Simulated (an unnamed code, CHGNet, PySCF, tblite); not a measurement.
# Cubic BN, cohesive energy

Reference value: 6.76 eV/atom (measured, static lattice: zero-point vibration energy added; as tabulated in Mejia-Rodriguez and Trickey (2018), arXiv:1807.09216).

| level (code) | value (eV/atom) | cell (Å³/atom) | error (eV/atom) |
|---|---|---|---|
| GFN2-xTB (tblite) | 9.37 | 6.04 | +2.61 |
| CHGNet 0.3.0 | 6.64 | 5.94 | -0.12 |
| PBE (PySCF) | 6.92 ± 0.05 | 5.96 | +0.16 |
| PBE-D4 (unnamed code) | 7.18 | 5.87 | +0.42 |
| Hartree–Fock (PySCF) | 4.82 ± 0.09 | 5.81 | -1.94 |
| MP2 (PySCF) | 7.29 ± 0.1 | 5.81 | +0.53 |
| CCSD (PySCF) | 6.80 ± 0.1 | 5.81 | +0.04 |

Leaving aside GFN2-xTB (doubt noted below), CHGNet 0.3.0 (doubt noted below): Closest of the ranked levels: CCSD (+0.04 eV/atom). Farthest off among them: Hartree–Fock (-1.94 eV/atom). Within 0.3 eV/atom: PBE, CCSD.

Free atoms are spin-polarised, in the lowest state found; at levels without +SOC their spin–orbit coupling is left out.  A ± on a computed value is a rough bar: the spread of its extrapolation, a floor set from checks against published values, or a statistical error. GFN2-xTB: the free atoms are run in the same model without spin. GFN2-xTB: the method was fitted mainly to molecules. GFN2-xTB: the run uses a supercell at the zone centre in place of a k mesh. CHGNet 0.3.0: free atoms can lie outside what these potentials were trained on. CHGNet 0.3.0: the energies of CHGNet 0.3.0 can hold anion corrections fitted to measured formation enthalpies. Each level is taken at its own relaxed cell. The unnamed code's density-functional and Hartree–Fock values are scalar-relativistic unless marked +SOC, with PAW data made under PBE.

Machine-learned potentials (CHGNet 0.3.0) are trained on DFT data: a solid inside that data is no test of them.

Differences are worked out from the printed values.

The unnamed code is a program for electronic structure.
